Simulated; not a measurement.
# HO+ (singlet): one geometry, many settings at distance O1–H2 = 1.926 Å

Aim: run HO+ (singlet) at one geometry under a spread of methods and options, and see what each costs and gives.

Program: an electronic-structure code, Gaussian basis. Level of theory: the settings change from run to run. These are calculated values, not measurements.

14 further runs of the same task are left out: 1 for a mislabelled method, 3 for a known fault of the program, 8 that didn't finish, 2 set aside as unsound or not needed.

### 1 The geometry

The geometry derives from a PBE0/def2-TZVP stationary point (not a proven minimum). One bond is set to the value named and the two fragments are kept rigid.

2 atoms, charge 1, spin multiplicity 1.

Atoms are counted from 1 here; the program's logs count them from 0.

No contacts short enough for the rule that draws bonds.

Geometry (Å):

```xyz
2

O     0.0000    0.0000    0.0000
H     0.0000    0.0000    1.9260
```

### 2 BCCD(T) on UHF/cc-pVTZ

Input file in.yaml:

```yaml
crystal:
  periodic: [false, false, false]
  atoms:
    - {symbol: O, position_ang: [0.000000, 0.000000, 0.000000]}
    - {symbol: H, position_ang: [0.000000, 0.000000, 1.926000]}
basis:
  gaussian: {orbitals: cc-pVTZ}
total_charge: 1
magnetization: {spin_polarized: true, initial_magnetization: 0}
correlation: {method: bccd_t, electrons: all}
scf: {lower_state_search: off}
output: {forces: true}
```

On the command line:

```bash
dft run in.yaml --threads 1 --pin off --events-out ev --progress --plain --max-ram 2393MiB
```

Standard output, shortened:

```text
Functional definition: HF
  name "HF"
  cite "Fock, Z. Phys. 61, 126 (1930) doi:10.1007/BF01340294"
  parent pbe
[...]
251 factors; integrals over basis functions are off by at most 1.0e-3 eV
[...]
mean field -2036.45112391 eV, -74.8381984475 hartree, gradient 5.4e-6 eV, S^2 1.220231; 3 other end points of the search recorded, 0 dependent functions left out
reference -2036.45112391 eV, -74.8381984475 hartree; 4, 4 occupied and 40, 40 virtual orbitals, 251 factors
second order -4.17534894 eV of doubles, -0.00000000 eV of singles
cycle   1  -4.55498619 eV  change   -5.7e-1 eV  update   6.0e-2
[...]
cycle  25  -5.42325921 eV  change    6.4e-7 eV  update   2.7e-7
perturbative correction -0.50113431 eV, -0.0184163462 hartree
WARN: these amplitudes may be one of several solutions (largest doubles amplitude 0.34, level shift 2.98 eV)
[...]
Total energy: -2042.37551743 eV, -75.0559158936 hartree
Atom 0 at     0.000000     0.000000     0.000000 Å, force     0.000000     0.000000     2.751405 eV/Å
Atom 1 at     0.000000     0.000000     1.926000 Å, force     0.000000    -0.000000    -2.751405 eV/Å
Dipole moment:     0.000000     0.000000     0.815402 e Å
Checks for a lower state left out: starts, cluster_reference, orbital_swaps, neighbouring_geometries, increment
```

Wall time 8.5 s (1 thread of Intel Xeon at 2.50GHz, shared host).

From the report: ⟨S²⟩ of the determinant 1.220 (pure singlet: 0.00); correlation -5.9244 eV; largest double amplitude 0.34. The determinant is far from a pure spin state, so its energy mixes those of several spin states (harmless only where they are near-degenerate, as at dissociation). The report flags that the cluster equations may have other roots.

### 3 BCCD(T) on UHF/cc-pVTZ

in.yaml: that of step 2 with these lines changed.

```diff
@@ -9,4 +9,4 @@
 magnetization: {spin_polarized: true, initial_magnetization: 0}
-correlation: {method: bccd_t, electrons: all}
-scf: {lower_state_search: off}
+correlation: {method: bccd_t, electrons: outside_noble_gas}
+scf: {lower_state_search: full}
 output: {forces: true}
```

The command is unchanged.

Standard output, shortened:

```text
Functional definition: HF
  name "HF"
  cite "Fock, Z. Phys. 61, 126 (1930) doi:10.1007/BF01340294"
  parent pbe
[...]
251 factors; integrals over basis functions are off by at most 1.0e-3 eV
[...]
mean field -2036.45112391 eV, -74.8381984475 hartree, gradient 5.3e-6 eV, S^2 1.220231; 26 other end points of the search recorded, 0 dependent functions left out
determinant -2036.45112391 eV, -74.8381984475 hartree, with singles and doubles -2041.38511521 eV, -75.0195192834 hartree
determinant -2035.24744983 eV, -74.7939642412 hartree, with singles and doubles -2039.84799304 eV, -74.9630310855 hartree
determinant -2034.54247990 eV, -74.7680570740 hartree, with singles and doubles -2037.94409152 eV, -74.8930639952 hartree
determinant -2033.83777028 eV, -74.7421594730 hartree, with singles and doubles -2039.40166053 eV, -74.9466286683 hartree
determinant -2033.83776625 eV, -74.7421593251 hartree, with singles and doubles -2039.40160577 eV, -74.9466266559 hartree
1 core orbitals not correlated: weight in the atoms' cores, before any rotation towards them, 1.000 or more for the frozen orbitals, at most 0.000 for the correlated occupied ones
reference -2036.45112391 eV, -74.8381984475 hartree; 3, 3 occupied and 40, 40 virtual orbitals, 251 factors
second order -3.87782001 eV of doubles, -0.00000000 eV of singles
cycle   1  -4.25872309 eV  change   -5.7e-1 eV  update   6.0e-2
[...]
cycle  29  -5.13901473 eV  change   -3.2e-7 eV  update   2.2e-7
perturbative correction -0.49731286 eV, -0.0182759105 hartree
WARN: the results are in doubt because among natural orbitals full CI differs from the method by +2.413 eV
[...]
Total energy: -2042.08745150 eV, -75.0453296659 hartree
Atom 0 at     0.000000     0.000000     0.000000 Å, force     0.000000     0.000000     2.743077 eV/Å
Atom 1 at     0.000000     0.000000     1.926000 Å, force     0.000000     0.000000    -2.743077 eV/Å
Dipole moment:     0.000000    -0.000000     0.812263 e Å
In doubt: among natural orbitals full CI differs from the method by +2.413 eV
```

It took 16 s on 1 thread of Intel Xeon at 2.50GHz, shared host.

From the report: ⟨S²⟩ of the determinant 1.220 (pure singlet: 0.00); correlation -5.6363 eV; largest double amplitude 0.35. The determinant is far from a pure spin state, so its energy mixes those of several spin states (harmless only where they are near-degenerate, as at dissociation). Mind the lines of doubt at the end of the log.

### 4 CCSD(T)/cc-pVTZ

Input file in.yaml:

```yaml
crystal:
  periodic: [false, false, false]
  atoms:
    - {symbol: O, position_ang: [0.000000, 0.000000, 0.000000]}
    - {symbol: H, position_ang: [0.000000, 0.000000, 1.926000]}
basis:
  gaussian: {orbitals: cc-pVTZ}
total_charge: 1
magnetization: {spin_polarized: false}
hamiltonian: {xc: {name: PBE}}
correlation: {method: ccsd_t, electrons: all}
```

Launched as before.

Standard output, shortened:

```text
Functional definition: PBE
  name "PBE"
  cite "Perdew, Burke & Ernzerhof, Phys. Rev. Lett. 77, 3865 (1996) doi:10.1103/PhysRevLett.77.3865"
  parent pbe
[...]
251 factors; integrals over basis functions are off by at most 1.0e-3 eV
[...]
mean field -2040.55092508 eV, -74.9888633618 hartree, gradient 1.5e-6 eV, S^2 0.000000; 3 other end points of the search recorded, 0 dependent functions left out; unrestricted orbitals would lower it
[...]
unrestricted determinant -2036.45112391 eV, -74.8381984474 hartree, S^2 1.2202
reference -2033.30792292 eV, -74.7226879418 hartree; 4, 4 occupied and 40, 40 virtual orbitals, 251 factors
second order -5.59040808 eV of doubles, -0.44705412 eV of singles
cycle   1  -5.88468431 eV  change    1.2e-1 eV  update   1.1e-1
[...]
cycle  16  -6.48557668 eV  change   -3.1e-6 eV  update   1.9e-6
perturbative correction -0.34885115 eV, -0.0128200432 hartree
Total energy: -2040.14235075 eV, -74.9738485320 hartree
```

It took 2.1 s on 1 thread of Intel Xeon at 2.50GHz, shared host.

From the report: correlation -6.8344 eV; T1 0.022; largest double amplitude 0.32. The orbitals are Kohn-Sham ones, so correlation energy and T1 don't compare with those on Hartree-Fock orbitals.

### 5 NEVPT2(6,5)/cc-pVDZ

Input file in.yaml:

```yaml
crystal:
  periodic: [false, false, false]
  atoms:
    - {symbol: O, position_ang: [0.000000, 0.000000, 0.000000]}
    - {symbol: H, position_ang: [0.000000, 0.000000, 1.926000]}
basis:
  gaussian: {orbitals: cc-pVDZ}
total_charge: 1
correlation: {method: sc_nevpt2, electrons: outside_noble_gas, active_space: {window: {electrons: 6, orbitals: 5}}}
accuracy: high
scf: {lower_state_search: off}
```

Launched as before.

Standard output, shortened:

```text
Functional definition: HF
  name "HF"
  cite "Fock, Z. Phys. 61, 126 (1930) doi:10.1007/BF01340294"
  parent pbe
[...]
297 factors; integrals over basis functions are off by at most 1.9e-9 eV
[...]
mean field -2033.32422676 eV, -74.7232870966 hartree, gradient 1.7e-8 eV, S^2 0.000000; 0 other end points of the search recorded, 0 dependent functions left out
reference -2033.32422676 eV, -74.7232870966 hartree; 4, 4 occupied and 15, 15 virtual orbitals, 297 factors
state -2035.34903112 eV, -74.7976972845 hartree
state -2035.34903112 eV, -74.7976972845 hartree; corrected -2037.94438330 eV, -74.8930747181 hartree
Total energy: -2037.94438330 eV, -74.8930747181 hartree
Checks for a lower state left out: stability, starts, cluster_reference, orbital_swaps, neighbouring_geometries, increment
```

Run time: 0.39 s. Hardware: 1 thread of Intel Xeon at 2.50GHz, shared host.

From the report: 24 determinants; active occupations 2.00, 1.91, 1.00, 1.00, 0.09.

### 6 CCSD(T) on RHF/6-31++G**

Input file in.yaml:

```yaml
crystal:
  periodic: [false, false, false]
  atoms:
    - {symbol: O, position_ang: [0.000000, 0.000000, 0.000000]}
    - {symbol: H, position_ang: [0.000000, 0.000000, 1.926000]}
basis:
  gaussian: {orbitals: "6-31++G**", fitting: {mean_field: def2-universal-jkfit}, point_charges: [{charge: 0.50, position_ang: [3.905, 0.341, 0.606]}]}
total_charge: 1
magnetization: {spin_polarized: false}
correlation: {method: ccsd_t, electrons: valence}
```

Same command.

Standard output, shortened:

```text
Functional definition: HF
  name "HF"
  cite "Fock, Z. Phys. 61, 126 (1930) doi:10.1007/BF01340294"
  parent pbe
[...]
95 factors; integrals over basis functions are off by at most 4.4e-1 eV
[...]
mean field -2031.37347669 eV, -74.6515983539 hartree, gradient 1.2e-6 eV, S^2 0.000000; 6 other end points of the search recorded, 0 dependent functions left out; unrestricted orbitals would lower it
[...]
determinant -2031.37347669 eV, -74.6515983539 hartree, with singles and doubles -2035.65824889 eV, -74.8090608280 hartree
determinant -2031.30161459 eV, -74.6489574704 hartree, with singles and doubles -2035.59160169 eV, -74.8066115885 hartree
determinant -2029.19143073 eV, -74.5714096441 hartree, with singles and doubles -2033.84823486 eV, -74.7425440391 hartree
determinant -2031.37347669 eV, -74.6515983539 hartree, with singles and doubles -2035.79950660 eV, -74.8142519531 hartree
determinant -2031.30161459 eV, -74.6489574704 hartree, with singles and doubles -2035.75008286 eV, -74.8124356640 hartree
unrestricted determinant -2033.85792035 eV, -74.7428999744 hartree, S^2 1.0905
1 core orbitals not correlated: weight in the atoms' cores, before any rotation towards them, 1.000 or more for the frozen orbitals, at most 0.000 for the correlated occupied ones
reference -2031.37347669 eV, -74.6515983539 hartree; 3, 3 occupied and 21, 21 virtual orbitals, 95 factors
second order -3.47582537 eV of doubles, -0.00000000 eV of singles
cycle   1  -4.42603103 eV  change   -1.1e-6 eV  update   6.1e-6
perturbative correction -0.25974687 eV, -0.0095455214 hartree
Total energy: -2036.05925459 eV, -74.8237975156 hartree
```

Run time: 1.7 s. Hardware: 1 thread of Intel Xeon at 2.50GHz, shared host.

From the report: correlation -4.6858 eV; T1 0.038; largest double amplitude 0.37.

### 7 CCSD(T)/def2-SVP

Input file in.yaml:

```yaml
crystal:
  periodic: [false, false, false]
  atoms:
    - {symbol: O, position_ang: [0.000000, 0.000000, 0.000000]}
    - {symbol: H, position_ang: [0.000000, 0.000000, 1.926000]}
basis:
  gaussian: {orbitals: def2-SVP}
total_charge: 1
magnetization: {spin_polarized: false}
hamiltonian: {xc: {name: r2SCAN}}
correlation: {method: ccsd_t, electrons: all}
```

Same command.

Standard output, shortened:

```text
Functional definition: r2SCAN
  name "r2SCAN"
  cite "Furness, Kaplan, Ning, Perdew & Sun, J. Phys. Chem. Lett. 11, 8208 (2020) doi:10.1021/acs.jpclett.0c02405"
  cite "Furness, Kaplan, Ning, Perdew & Sun, J. Phys. Chem. Lett. 11, 9248 (2020) doi:10.1021/acs.jpclett.0c03077"
  parent r2scan
[...]
179 factors; integrals over basis functions are off by at most 8.9e-4 eV
[...]
mean field -2038.94695979 eV, -74.9299187245 hartree, gradient 2.7e-6 eV, S^2 0.000000; 4 other end points of the search recorded, 0 dependent functions left out; unrestricted orbitals would lower it
[...]
unrestricted determinant -2033.84739135 eV, -74.7425130407 hartree, S^2 1.1107
reference -2030.99306763 eV, -74.6376185787 hartree; 4, 4 occupied and 15, 15 virtual orbitals, 179 factors
second order -4.01348516 eV of doubles, -0.24758561 eV of singles
cycle   1  -4.28494362 eV  change   -4.2e-2 eV  update   1.1e-1
[...]
cycle  20  -4.90488684 eV  change    4.4e-6 eV  update   5.7e-7
perturbative correction -0.28232486 eV, -0.0103752471 hartree
Total energy: -2036.18027932 eV, -74.8282450925 hartree
```

It took 2.2 s on 1 thread of Intel Xeon at 2.50GHz, shared host.

From the report: correlation -5.1872 eV; T1 0.010; largest double amplitude 0.40. The orbitals are Kohn-Sham ones, so correlation energy and T1 don't compare with those on Hartree-Fock orbitals.

### 8 BCCD on UHF/def2-TZVP

Input file in.yaml:

```yaml
crystal:
  periodic: [false, false, false]
  atoms:
    - {symbol: O, position_ang: [0.000000, 0.000000, 0.000000]}
    - {symbol: H, position_ang: [0.000000, 0.000000, 1.926000]}
basis:
  gaussian: {orbitals: def2-TZVP}
total_charge: 1
magnetization: {spin_polarized: true, initial_magnetization: 0}
correlation: {method: bccd, electrons: outside_noble_gas}
output: {forces: true}
```

The command is unchanged.

Standard output, shortened:

```text
Functional definition: HF
  name "HF"
  cite "Fock, Z. Phys. 61, 126 (1930) doi:10.1007/BF01340294"
  parent pbe
[...]
251 factors; integrals over basis functions are off by at most 9.1e-4 eV
[...]
mean field -2036.51321276 eV, -74.8404801706 hartree, gradient 3.4e-6 eV, S^2 1.227675; 23 other end points of the search recorded, 0 dependent functions left out
determinant -2036.51321276 eV, -74.8404801706 hartree, with singles and doubles -2041.39603352 eV, -75.0199205238 hartree
determinant -2035.30390415 eV, -74.7960388989 hartree, with singles and doubles -2039.86543464 eV, -74.9636720527 hartree
determinant -2034.62687895 eV, -74.7711586818 hartree, with singles and doubles -2037.98125681 eV, -74.8944297944 hartree
determinant -2033.89408753 eV, -74.7442290938 hartree, with singles and doubles -2039.40975879 eV, -74.9469262738 hartree
1 core orbitals not correlated: weight in the atoms' cores, before any rotation towards them, 1.000 or more for the frozen orbitals, at most 0.000 for the correlated occupied ones
reference -2036.51321276 eV, -74.8404801706 hartree; 3, 3 occupied and 33, 33 virtual orbitals, 251 factors
second order -3.80534460 eV of doubles, -0.00000000 eV of singles
cycle   1  -4.19151934 eV  change   -5.9e-1 eV  update   6.0e-2
[...]
cycle  29  -5.08987748 eV  change    3.2e-7 eV  update   1.3e-7
WARN: the results are in doubt because among natural orbitals full CI differs from the method by +2.009 eV
[...]
Total energy: -2041.60309023 eV, -75.0275297178 hartree
Atom 0 at     0.000000     0.000000     0.000000 Å, force     0.000000    -0.000000     2.905533 eV/Å
Atom 1 at     0.000000     0.000000     1.926000 Å, force    -0.000000     0.000000    -2.905533 eV/Å
Dipole moment:     0.000000     0.000000     0.925478 e Å
In doubt: among natural orbitals full CI differs from the method by +2.009 eV
```

It took 12 s on 1 thread of Intel Xeon at 2.50GHz, shared host.

From the report: ⟨S²⟩ of the determinant 1.228 (pure singlet: 0.00); correlation -5.0899 eV; largest double amplitude 0.34. The determinant is far from a pure spin state, so its energy mixes those of several spin states (harmless only where they are near-degenerate, as at dissociation). The program marks this result as in doubt; its last lines say why.

### 9 CCSDT(Q)/cc-pVDZ

Input file in.yaml:

```yaml
crystal:
  periodic: [false, false, false]
  atoms:
    - {symbol: O, position_ang: [0.000000, 0.000000, 0.000000]}
    - {symbol: H, position_ang: [0.000000, 0.000000, 1.926000]}
basis:
  gaussian: {orbitals: cc-pVDZ}
total_charge: 1
magnetization: {spin_polarized: true, initial_magnetization: 0}
hamiltonian: {xc: {name: PBE0}}
correlation: {method: ccsdt_q, electrons: outside_noble_gas}
scf: {omitted_lower_state_checks: [cluster_reference]}
```

The command is unchanged.

Standard output, shortened:

```text
Functional definition: PBE0
  name "PBE0"
  cite "Adamo & Barone, J. Chem. Phys. 110, 6158 (1999) doi:10.1063/1.478522"
  cite "Perdew, Burke & Ernzerhof, Phys. Rev. Lett. 77, 3865 (1996) doi:10.1103/PhysRevLett.77.3865"
  parent pbe
[...]
269 factors; integrals over basis functions are off by at most 1.4e-7 eV
[...]
mean field -2042.24069934 eV, -75.0509614204 hartree, gradient 8.9e-7 eV, S^2 1.049417; 13 other end points of the search recorded, 0 dependent functions left out
1 core orbitals not correlated: weight in the atoms' cores, before any rotation towards them, 1.000 or more for the frozen orbitals, at most 0.000 for the correlated occupied ones
reference -2035.66028781 eV, -74.8091357569 hartree; 3, 3 occupied and 15, 15 virtual orbitals, 269 factors
second order -3.33585270 eV of doubles, -0.15309011 eV of singles
cycle   1  -3.62778613 eV  change   -3.0e-1 eV  update   7.2e-2
[...]
cycle  40  -5.40584033 eV  change    5.1e-8 eV  update   7.5e-8
perturbative correction 0.02364386 eV, 0.0008688957 hartree
WARN: the results are in doubt because among natural orbitals full CI differs from the method by +2.825 eV
Total energy: -2041.04248428 eV, -75.0069278291 hartree
In doubt: among natural orbitals full CI differs from the method by +2.825 eV
Checks for a lower state left out: cluster_reference
```

It took 8 s on 1 thread of Intel Xeon at 2.50GHz, shared host.

From the report: ⟨S²⟩ of the determinant 1.049 (pure singlet: 0.00); correlation -5.3822 eV; T1 0.046; largest double amplitude 1.01. The determinant is far from a pure spin state, so its energy mixes those of several spin states (harmless only where they are near-degenerate, as at dissociation). The orbitals are Kohn-Sham ones, so correlation energy and T1 don't compare with those on Hartree-Fock orbitals. The program marks this result as in doubt; its last lines say why.

### 10 BCCD on UHF/pcseg-2

Input file in.yaml:

```yaml
crystal:
  periodic: [false, false, false]
  atoms:
    - {symbol: O, position_ang: [0.000000, 0.000000, 0.000000]}
    - {symbol: H, position_ang: [0.000000, 0.000000, 1.926000]}
basis:
  gaussian: {orbitals: pcseg-2}
total_charge: 1
magnetization: {spin_polarized: true, initial_magnetization: 0}
correlation: {method: bccd, electrons: outside_noble_gas, diis_vectors: 2}
accuracy: high
```

Launched as before.

Standard output, shortened:

```text
Functional definition: HF
  name "HF"
  cite "Fock, Z. Phys. 61, 126 (1930) doi:10.1007/BF01340294"
  parent pbe
[...]
562 factors; integrals over basis functions are off by at most 3.3e-9 eV
[...]
mean field -2036.41903151 eV, -74.8370190735 hartree, gradient 2.0e-8 eV, S^2 1.222569; 23 other end points of the search recorded, 0 dependent functions left out
determinant -2036.41903151 eV, -74.8370190735 hartree, with singles and doubles -2041.21421565 eV, -75.0132388403 hartree
determinant -2035.21909810 eV, -74.7929223340 hartree, with singles and doubles -2039.68018660 eV, -74.9568643127 hartree
determinant -2034.50778224 eV, -74.7667819585 hartree, with singles and doubles -2037.70480478 eV, -74.8842703699 hartree
determinant -2033.81150743 eV, -74.7411943313 hartree, with singles and doubles -2039.23058446 eV, -74.9403417388 hartree
1 core orbitals not correlated: weight in the atoms' cores, before any rotation towards them, 1.000 or more for the frozen orbitals, at most 0.000 for the correlated occupied ones
reference -2036.41903151 eV, -74.8370190735 hartree; 3, 3 occupied and 40, 40 virtual orbitals, 562 factors
second order -3.71107858 eV of doubles, -0.00000000 eV of singles
cycle   1  -4.10857564 eV  change   -5.8e-1 eV  update   6.1e-2
[...]
cycle  94  -5.00213738 eV  change  -3.5e-10 eV  update  1.9e-10
WARN: the results are in doubt because among natural orbitals full CI differs from the method by +1.999 eV
Total energy: -2041.42116888 eV, -75.0208442315 hartree
In doubt: among natural orbitals full CI differs from the method by +1.999 eV
```

Wall time 22 s (1 thread of Intel Xeon at 2.50GHz, shared host).

From the report: ⟨S²⟩ of the determinant 1.223 (pure singlet: 0.00); correlation -5.0021 eV; largest double amplitude 0.34. The determinant is far from a pure spin state, so its energy mixes those of several spin states (harmless only where they are near-degenerate, as at dissociation). Mind the lines of doubt at the end of the log.

### 11 All runs side by side

 † marks a result that the program doubts.

| level | correlated | functions | energy (eV) | time |
| --- | --- | --- | --- | --- |
| BCCD(T) on UHF/cc-pVTZ † | all | 44 | -2042.3755 | 8.5 s |
| BCCD(T) on UHF/cc-pVTZ † | outside noble gas | 44 | -2042.0875 | 16 s |
| CCSD(T)/cc-pVTZ (on PBE orbitals) | all | 44 | -2040.1424 | 2.1 s |
| NEVPT2(6,5)/cc-pVDZ | outside noble gas | 19 | -2037.9444 | 0.39 s |
| CCSD(T) on RHF/6-31++G** (beside a point charge) | valence | 25 | -2036.0593 | 1.7 s |
| CCSD(T)/def2-SVP (on r2SCAN orbitals) | all | 19 | -2036.1803 | 2.2 s |
| BCCD on UHF/def2-TZVP † | outside noble gas | 37 | -2041.6031 | 12 s |
| CCSDT(Q)/cc-pVDZ (on PBE0 orbitals) † | outside noble gas | 19 | -2041.0425 | 8 s |
| BCCD on UHF/pcseg-2 † | outside noble gas | 44 | -2041.4212 | 22 s |

### 12 Outcome

| quantity | value |
| --- | --- |
| runs | 9 |
| quickest | NEVPT2(6,5)/cc-pVDZ, 0.39 s |
| slowest | BCCD on UHF/pcseg-2 †, 22 s |

**Reading.** Total energies in different bases, with other cores or another treatment of relativity can't be set against each other. BCCD on UHF/pcseg-2 † took 56 times as long as NEVPT2(6,5)/cc-pVDZ; the jobs differ in more than the method.
